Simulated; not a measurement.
# CF (quartet): one geometry, many settings at distance C1–F2 = 4.396 Å

What do other methods and options give for CF (quartet) at this geometry, and how long do they take?

Method: the settings change from run to run; program: unnamed code, Gaussian basis.

18 further runs of the same task are left out: 14 that didn't finish, 4 set aside as unsound or not needed.

## (1) The system

The geometry derives from a PBE0/def2-TZVP stationary point (not a proven minimum). One bond is set to the value named and the two fragments are kept rigid.

2 atoms, charge 0, spin multiplicity 4.

Atoms are counted from 1 here; the program's logs count them from 0.

No contacts short enough for the rule that draws bonds.

Coordinates:

```xyz
2

C     0.00000    0.00000    0.00000
F     0.00000    0.00000    4.39600
```

## (2) CCSD(T) on ROHF/6-31G*

Input file in.yaml:

```yaml
crystal:
  periodic: [false, false, false]
  atoms:
    - {symbol: C, position_ang: [0.000000, 0.000000, 0.000000]}
    - {symbol: F, position_ang: [0.000000, 0.000000, 4.396000]}
basis:
  gaussian: {orbitals: "6-31G*"}
magnetization: {spin_polarized: false, initial_magnetization: 3}
correlation: {method: ccsd_t, electrons: outside_noble_gas}
output: {forces: true}
```

On the command line:

```sh
> dft run in.yaml --threads 1 --pin off --events-out ev --progress --plain --max-ram 2393MiB
```

The log of the run, cut to the lines that bear on the results:

```text
Functional definition: HF
  name "HF"
  cite "Fock, Z. Phys. 61, 126 (1930) doi:10.1007/BF01340294"
  parent pbe
[...]
267 factors; integrals over basis functions are off by at most 2.2e-4 eV
[...]
mean field -3729.02111242 eV, -137.0389982602 hartree, gradient 3.2e-9 eV, S^2 3.750000; 19 other end points of the search recorded, 0 dependent functions left out
[...]
determinant -3729.02111242 eV, -137.0389982602 hartree, with singles and doubles -3734.74803050 eV, -137.2494586176 hartree
determinant -3729.02095823 eV, -137.0389925938 hartree, with singles and doubles -3734.74785180 eV, -137.2494520507 hartree
determinant -3729.01881232 eV, -137.0389137329 hartree, with singles and doubles -3734.74584337 eV, -137.2493782422 hartree
determinant -3729.01789772 eV, -137.0388801222 hartree, with singles and doubles -3734.74497139 eV, -137.2493461975 hartree
determinant -3729.01544953 eV, -137.0387901527 hartree, with singles and doubles -3734.74258516 eV, -137.2492585053 hartree
determinant -3729.02111242 eV, -137.0389982602 hartree, with singles and doubles -3734.74799861 eV, -137.2494574458 hartree
determinant -3729.02095823 eV, -137.0389925938 hartree, with singles and doubles -3734.74781937 eV, -137.2494508588 hartree
determinant -3729.01881232 eV, -137.0389137329 hartree, with singles and doubles -3734.74580353 eV, -137.2493767780 hartree
determinant -3729.01789772 eV, -137.0388801222 hartree, with singles and doubles -3734.74493989 eV, -137.2493450400 hartree
determinant -3729.01544953 eV, -137.0387901527 hartree, with singles and doubles -3734.74255197 eV, -137.2492572857 hartree
2 core orbitals not correlated: weight in the atoms' cores, before any rotation towards them, 1.000 or more for the frozen orbitals, at most 0.000 for the correlated occupied ones
reference -3729.02111242 eV, -137.0389982602 hartree; 7, 4 occupied and 21, 24 virtual orbitals, 267 factors
second order -4.79430076 eV of doubles, -0.13554498 eV of singles
cycle   1  -5.72688350 eV  change    2.7e-6 eV  update   3.3e-6
[...]
cycle  27  -5.72688098 eV  change  -8.9e-10 eV  update   1.0e-9
perturbative correction -0.05947237 eV, -0.0021855692 hartree
[...]
the multipliers restart with 30 DIIS vectors
Total energy: -3734.80746576 eV, -137.2516428234 hartree
Atom 0 at     0.000000     0.000000     0.000000 Å, force    -0.000000    -0.000000     0.004787 eV/Å
Atom 1 at     0.000000     0.000000     4.396000 Å, force     0.000000     0.000000    -0.004787 eV/Å
Dipole moment:    -0.000000    -0.000000     0.001514 e Å
```

Run time: 8 s. Hardware: 1 thread of Arm Neoverse V2, shared host.

From the report: correlation -5.7864 eV; T1 0.012; largest double amplitude 0.13.

## (3) CCSD on ROHF/6-31G*

in.yaml, as its differences from that of step 2:

```diff
@@ -8,3 +8,3 @@
 magnetization: {spin_polarized: false, initial_magnetization: 3}
-correlation: {method: ccsd_t, electrons: outside_noble_gas}
-output: {forces: true}
+hamiltonian: {pseudopotentials: {relativity: scalar}}
+correlation: {method: ccsd, electrons: valence}
```

The command is unchanged.

The log of the run, cut to the lines that bear on the results:

```text
Functional definition: HF
  name "HF"
  cite "Fock, Z. Phys. 61, 126 (1930) doi:10.1007/BF01340294"
  parent pbe
[...]
267 factors; integrals over basis functions are off by at most 2.2e-4 eV
[...]
mean field -3731.61003212 eV, -137.1341393041 hartree, gradient 4.8e-11 eV, S^2 3.750000; 21 other end points of the search recorded, 0 dependent functions left out
[...]
determinant -3731.61003212 eV, -137.1341393041 hartree, with singles and doubles -3737.33721052 eV, -137.3446092285 hartree
determinant -3731.60987822 eV, -137.1341336487 hartree, with singles and doubles -3737.33703300 eV, -137.3446027047 hartree
determinant -3731.60773395 eV, -137.1340548482 hartree, with singles and doubles -3737.33502523 eV, -137.3445289207 hartree
determinant -3731.60682005 eV, -137.1340212630 hartree, with singles and doubles -3737.33415366 eV, -137.3444968909 hartree
[...]
determinant -3731.60987822 eV, -137.1341336487 hartree, with singles and doubles -3737.33700107 eV, -137.3446015312 hartree
determinant -3731.60773395 eV, -137.1340548482 hartree, with singles and doubles -3737.33498610 eV, -137.3445274826 hartree
determinant -3731.60682005 eV, -137.1340212630 hartree, with singles and doubles -3737.33412300 eV, -137.3444957642 hartree
determinant -3731.60437350 eV, -137.1339313539 hartree, with singles and doubles -3737.33173569 eV, -137.3444080321 hartree
2 core orbitals not correlated: weight in the atoms' cores, before any rotation towards them, 1.000 or more for the frozen orbitals, at most 0.000 for the correlated occupied ones
reference -3731.61003212 eV, -137.1341393041 hartree; 7, 4 occupied and 21, 24 virtual orbitals, 267 factors
second order -4.79485013 eV of doubles, -0.13555016 eV of singles
cycle   1  -5.72714442 eV  change    2.9e-6 eV  update   3.3e-6
Total energy: -3737.33717654 eV, -137.3446079796 hartree
Relativity: scalar
```

It took 2 s on 1 thread of Arm Neoverse V2, shared host.

From the report: correlation -5.7271 eV; T1 0.012; largest double amplitude 0.13.

## (4) MP2 on UHF/def2-SVP

Input file in.yaml:

```yaml
crystal:
  periodic: [false, false, false]
  atoms:
    - {symbol: C, position_ang: [0.000000, 0.000000, 0.000000]}
    - {symbol: F, position_ang: [0.000000, 0.000000, 4.396000]}
basis:
  gaussian: {orbitals: def2-SVP}
magnetization: {spin_polarized: true, initial_magnetization: 3}
correlation: {method: mp2, electrons: outside_noble_gas}
```

Same command.

The log of the run, cut to the lines that bear on the results:

```text
Functional definition: HF
  name "HF"
  cite "Fock, Z. Phys. 61, 126 (1930) doi:10.1007/BF01340294"
  parent pbe
[...]
270 factors; integrals over basis functions are off by at most 2.0e-4 eV
[...]
mean field -3726.03801906 eV, -136.9293716010 hartree, gradient 3.0e-10 eV, S^2 3.758996; 18 other end points of the search recorded, 0 dependent functions left out
2 core orbitals not correlated: weight in the atoms' cores, before any rotation towards them, 1.000 or more for the frozen orbitals, at most 0.000 for the correlated occupied ones
reference -3726.03801906 eV, -136.9293716010 hartree; 7, 4 occupied and 19, 22 virtual orbitals, 270 factors
second order -5.12901775 eV of doubles, -0.00000000 eV of singles
Total energy: -3731.16703681 eV, -137.1178595268 hartree
```

It took 0.78 s on 1 thread of Arm Neoverse V2, shared host.

From the report: ⟨S²⟩ of the determinant 3.759 (pure quartet: 3.75).

## (5) CASSCF(3,9)/cc-pVDZ

Input file in.yaml:

```yaml
crystal:
  periodic: [false, false, false]
  atoms:
    - {symbol: C, position_ang: [0.000000, 0.000000, 0.000000]}
    - {symbol: F, position_ang: [0.000000, 0.000000, 4.396000]}
basis:
  gaussian: {orbitals: cc-pVDZ}
magnetization: {spin_polarized: false, initial_magnetization: 3}
hamiltonian: {pseudopotentials: {relativity: none}}
correlation: {active_space: {window: {electrons: 3, orbitals: 9}, states: [{multiplicity: 4, weights: [0.5, 0.5, 0.5]}]}}
```

The command is unchanged.

The log of the run, cut to the lines that bear on the results:

```text
Functional definition: HF
  name "HF"
  cite "Fock, Z. Phys. 61, 126 (1930) doi:10.1007/BF01340294"
  parent pbe
[...]
408 factors; integrals over basis functions are off by at most 4.3e-8 eV
[...]
mean field -3729.43941065 eV, -137.0543704366 hartree, gradient 5.2e-7 eV, S^2 3.750000; 18 other end points of the search recorded, 0 dependent functions left out
reference -3729.43941065 eV, -137.0543704366 hartree; 9, 6 occupied and 19, 22 virtual orbitals, 408 factors
state -3729.62340508 eV, -137.0611321072 hartree
state -3729.54079927 eV, -137.0580963995 hartree
state -3729.53768869 eV, -137.0579820878 hartree
Total energy: -3729.56729768 eV, -137.0590701982 hartree
```

It took 6 s on 1 thread of Arm Neoverse V2, shared host.

From the report: 84 determinants; active occupations (of the averaged states) 1.00, 0.66, 0.66, 0.66, 0.00, 0.00, 0.00, 0.00, 0.00.

## (6) BCCD(T) on ROHF/6-31G

Input file in.yaml:

```yaml
crystal:
  periodic: [false, false, false]
  atoms:
    - {symbol: C, position_ang: [0.000000, 0.000000, 0.000000]}
    - {symbol: F, position_ang: [0.000000, 0.000000, 4.396000]}
basis:
  gaussian: {orbitals: 6-31G}
magnetization: {spin_polarized: false, initial_magnetization: 3}
correlation: {method: bccd_t, electrons: valence}
```

Same command.

The log of the run, cut to the lines that bear on the results:

```text
Functional definition: HF
  name "HF"
  cite "Fock, Z. Phys. 61, 126 (1930) doi:10.1007/BF01340294"
  parent pbe
[...]
202 factors; integrals over basis functions are off by at most 1.3e-4 eV
[...]
mean field -3728.97112447 eV, -137.0371612367 hartree, gradient 9.2e-11 eV, S^2 3.750000; 21 other end points of the search recorded, 0 dependent functions left out
[...]
determinant -3728.97112447 eV, -137.0371612367 hartree, with singles and doubles -3732.33712356 eV, -137.1608594220 hartree
determinant -3728.97093381 eV, -137.0371542302 hartree, with singles and doubles -3732.33697499 eV, -137.1608539621 hartree
determinant -3728.96882371 eV, -137.0370766855 hartree, with singles and doubles -3732.33483109 eV, -137.1607751752 hartree
determinant -3728.96792392 eV, -137.0370436190 hartree, with singles and doubles -3732.33393751 eV, -137.1607423368 hartree
[...]
determinant -3728.96882371 eV, -137.0370766855 hartree, with singles and doubles -3732.33484094 eV, -137.1607755373 hartree
determinant -3728.96792392 eV, -137.0370436190 hartree, with singles and doubles -3732.33394669 eV, -137.1607426739 hartree
determinant -3728.96555941 eV, -137.0369567248 hartree, with singles and doubles -3732.33164069 eV, -137.1606579300 hartree
2 core orbitals not correlated: weight in the atoms' cores, before any rotation towards them, 1.000 or more for the frozen orbitals, at most 0.000 for the correlated occupied ones
reference -3728.97112447 eV, -137.0371612367 hartree; 7, 4 occupied and 9, 12 virtual orbitals, 202 factors
second order -2.79669594 eV of doubles, -0.02552648 eV of singles
cycle   1  -3.36482925 eV  change    1.2e-3 eV  update   2.5e-3
[...]
cycle   6  -3.36321818 eV  change    4.0e-6 eV  update   2.9e-6
perturbative correction -0.02434269 eV, -0.0008945772 hartree
Total energy: -3732.35868533 eV, -137.1616518023 hartree
```

Run time: 1.1 s. Hardware: 1 thread of Arm Neoverse V2, shared host.

From the report: correlation -3.3876 eV; largest double amplitude 0.13.

## (7) MP2 on UHF/6-31G

Input file in.yaml:

```yaml
crystal:
  periodic: [false, false, false]
  atoms:
    - {symbol: C, position_ang: [0.000000, 0.000000, 0.000000]}
    - {symbol: F, position_ang: [0.000000, 0.000000, 4.396000]}
basis:
  gaussian: {orbitals: 6-31G}
magnetization: {spin_polarized: true, initial_magnetization: 3}
correlation: {method: mp2, electrons: outside_noble_gas}
output: {forces: true}
```

Same command.

The log of the run, cut to the lines that bear on the results:

```text
Functional definition: HF
  name "HF"
  cite "Fock, Z. Phys. 61, 126 (1930) doi:10.1007/BF01340294"
  parent pbe
[...]
202 factors; integrals over basis functions are off by at most 1.3e-4 eV
[...]
mean field -3729.01500849 eV, -137.0387739450 hartree, gradient 1.9e-11 eV, S^2 3.752953; 18 other end points of the search recorded, 0 dependent functions left out
2 core orbitals not correlated: weight in the atoms' cores, before any rotation towards them, 1.000 or more for the frozen orbitals, at most 0.000 for the correlated occupied ones
reference -3729.01500849 eV, -137.0387739450 hartree; 7, 4 occupied and 9, 12 virtual orbitals, 202 factors
second order -2.79270002 eV of doubles, -0.00000000 eV of singles
[...]
Total energy: -3731.80770852 eV, -137.1414037779 hartree
Atom 0 at     0.000000     0.000000     0.000000 Å, force    -0.000000    -0.000000     0.004124 eV/Å
Atom 1 at     0.000000     0.000000     4.396000 Å, force     0.000000    -0.000000    -0.004124 eV/Å
Dipole moment:     0.000000    -0.000000     0.001022 e Å
```

Run time: 0.36 s. Hardware: 1 thread of Arm Neoverse V2, shared host.

From the report: ⟨S²⟩ of the determinant 3.753 (pure quartet: 3.75).

## (8) CCSDT/6-31G

Input file in.yaml:

```yaml
crystal:
  periodic: [false, false, false]
  atoms:
    - {symbol: C, position_ang: [0.000000, 0.000000, 0.000000]}
    - {symbol: F, position_ang: [0.000000, 0.000000, 4.396000]}
basis:
  gaussian: {orbitals: 6-31G}
magnetization: {spin_polarized: false, initial_magnetization: 3}
hamiltonian: {xc: {name: PBE0}}
correlation: {method: ccsdt, electrons: outside_noble_gas}
output: {forces: true}
```

Same command.

The log of the run, cut to the lines that bear on the results:

```text
Functional definition: PBE0
  name "PBE0"
  cite "Adamo & Barone, J. Chem. Phys. 110, 6158 (1999) doi:10.1063/1.478522"
  cite "Perdew, Burke & Ernzerhof, Phys. Rev. Lett. 77, 3865 (1996) doi:10.1103/PhysRevLett.77.3865"
  parent pbe
[...]
306 factors; integrals over basis functions are off by at most 3.4e-8 eV
[...]
mean field -3739.19810845 eV, -137.4129959662 hartree, gradient 8.7e-11 eV, S^2 3.750000; 10 other end points of the search recorded, 0 dependent functions left out
[...]
2 core orbitals not correlated: weight in the atoms' cores, before any rotation towards them, 1.000 or more for the frozen orbitals, at most 0.000 for the correlated occupied ones
reference -3728.95055066 eV, -137.0364051635 hartree; 7, 4 occupied and 9, 12 virtual orbitals, 306 factors
second order -2.79585758 eV of doubles, -0.02951116 eV of singles
cycle   1  -3.16720749 eV  change   -3.4e-1 eV  update   4.7e-2
[...]
cycle  79  -3.39749824 eV  change  -6.5e-12 eV  update   1.1e-9
[...]
Total energy: -3732.34804890 eV, -137.1612609208 hartree
Atom 0 at     0.000000     0.000000     0.000000 Å, force    -0.000000     0.000000     0.004301 eV/Å
Atom 1 at     0.000000     0.000000     4.396000 Å, force     0.000000    -0.000000    -0.004301 eV/Å
Dipole moment:    -0.000000     0.000000     0.000960 e Å
```

Wall time 20 s (1 thread of Arm Neoverse V2, shared host).

From the report: correlation -3.3975 eV; T1 0.008; largest double amplitude 0.14. The orbitals are Kohn-Sham ones, so correlation energy and T1 don't compare with those on Hartree-Fock orbitals.

## (9) NEVPT4(SD)(9,7)/6-31G

in.yaml, as its differences from that of step 8:

```diff
@@ -8,4 +8,2 @@
 magnetization: {spin_polarized: false, initial_magnetization: 3}
-hamiltonian: {xc: {name: PBE0}}
-correlation: {method: ccsdt, electrons: outside_noble_gas}
-output: {forces: true}
+correlation: {method: fic_nevpt4_sd, electrons: valence, active_space: {window: {electrons: 9, orbitals: 7}}}
```

Launched as before.

The log of the run, cut to the lines that bear on the results:

```text
Functional definition: HF
  name "HF"
  cite "Fock, Z. Phys. 61, 126 (1930) doi:10.1007/BF01340294"
  parent pbe
[...]
202 factors; integrals over basis functions are off by at most 1.3e-4 eV
[...]
mean field -3728.97112447 eV, -137.0371612367 hartree, gradient 7.0e-7 eV, S^2 3.750000; 22 other end points of the search recorded, 0 dependent functions left out
reference -3728.97112447 eV, -137.0371612367 hartree; 9, 6 occupied and 9, 12 virtual orbitals, 202 factors
state -3729.47911807 eV, -137.0558296573 hartree
state -3729.47911807 eV, -137.0558296573 hartree; corrected -3732.29362001 eV, -137.1592606960 hartree
state -3729.47898592 eV, -137.0558248007 hartree
state -3729.47898592 eV, -137.0558248007 hartree; corrected -3732.29347633 eV, -137.1592554159 hartree
state -3729.47911807 eV, -137.0558296573 hartree; corrected -3732.29362001 eV, -137.1592606960 hartree
WARN: 2 active orbitals are nearly empty or full. The corrections depend on them more than the energy does, and are more stable in an active space without them
Total energy: -3732.29362001 eV, -137.1592606960 hartree
```

It took 3.3 s on 1 thread of Arm Neoverse V2, shared host.

From the report: 63 determinants; active occupations 2.00, 2.00, 1.95, 1.00, 1.00, 1.00, 0.05. The report marks this result as in doubt.

## (10) CCSDT/6-31G

in.yaml, as its differences from that of step 9:

```diff
@@ -8,2 +8,4 @@
 magnetization: {spin_polarized: false, initial_magnetization: 3}
-correlation: {method: fic_nevpt4_sd, electrons: valence, active_space: {window: {electrons: 9, orbitals: 7}}}
+hamiltonian: {xc: {name: PBE}}
+correlation: {method: ccsdt, electrons: outside_noble_gas}
+accuracy: high
```

Launched as before.

The log of the run, cut to the lines that bear on the results:

```text
Functional definition: PBE
  name "PBE"
  cite "Perdew, Burke & Ernzerhof, Phys. Rev. Lett. 77, 3865 (1996) doi:10.1103/PhysRevLett.77.3865"
  parent pbe
[...]
309 factors; integrals over basis functions are off by at most 2.4e-9 eV
[...]
mean field -3738.60852516 eV, -137.3913291797 hartree, gradient 7.1e-8 eV, S^2 3.750000; 12 other end points of the search recorded, 0 dependent functions left out
[...]
2 core orbitals not correlated: weight in the atoms' cores, before any rotation towards them, 1.000 or more for the frozen orbitals, at most 0.000 for the correlated occupied ones
reference -3728.93359328 eV, -137.0357819911 hartree; 7, 4 occupied and 9, 12 virtual orbitals, 309 factors
second order -2.79772819 eV of doubles, -0.03177203 eV of singles
cycle   1  -3.16945281 eV  change   -3.4e-1 eV  update   4.7e-2
[...]
cycle  88  -3.40039793 eV  change  -1.2e-11 eV  update  7.1e-10
Total energy: -3732.33399121 eV, -137.1607443100 hartree
```

Run time: 26 s. Hardware: 1 thread of Arm Neoverse V2, shared host.

From the report: correlation -3.4004 eV; T1 0.008; largest double amplitude 0.14. The orbitals are Kohn-Sham ones, so correlation energy and T1 don't compare with those on Hartree-Fock orbitals.

## (11) All runs side by side

Where basis and cores are those of an earlier FCI/6-31G run (-3732.3675 eV), and the state is the same kind, the miss against it is given. † marks a result that the program doubts.

| level | correlated | functions | energy (eV) | from FCI (meV) | time |
| --- | --- | --- | --- | --- | --- |
| CCSD(T) on ROHF/6-31G* | outside noble gas | 30 | -3734.8075 |  | 8 s |
| CCSD on ROHF/6-31G* (relativity set) | valence | 30 | -3737.3372 |  | 2 s |
| MP2 on UHF/def2-SVP | outside noble gas | 28 | -3731.1670 |  | 0.78 s |
| CASSCF(3,9)/cc-pVDZ (mean of several states) |  | 28 | -3729.5673 |  | 6 s |
| BCCD(T) on ROHF/6-31G | valence | 18 | -3732.3587 | 8.8 | 1.1 s |
| MP2 on UHF/6-31G | outside noble gas | 18 | -3731.8077 | 559.8 | 0.36 s |
| CCSDT/6-31G (on PBE0 orbitals) | outside noble gas | 18 | -3732.3480 | 19.4 | 20 s |
| NEVPT4(SD)(9,7)/6-31G † | valence | 18 | -3732.2936 |  | 3.3 s |
| CCSDT/6-31G (on PBE orbitals) | outside noble gas | 18 | -3732.3340 | 33.5 | 26 s |

## (12) What came out

| quantity | value |
| --- | --- |
| runs | 9 |
| quickest | MP2 on UHF/6-31G, 0.36 s |
| slowest | CCSDT/6-31G (on PBE orbitals), 26 s |

**Reading.** Total energies in different bases, with other cores or another treatment of relativity can't be set against each other. CCSDT/6-31G (on PBE orbitals) took 71 times as long as MP2 on UHF/6-31G; the jobs differ in more than the method. Among the correlated runs with a miss given, it spans +9 to +560 meV. Cores frozen from Kohn-Sham orbitals shift the total energy.
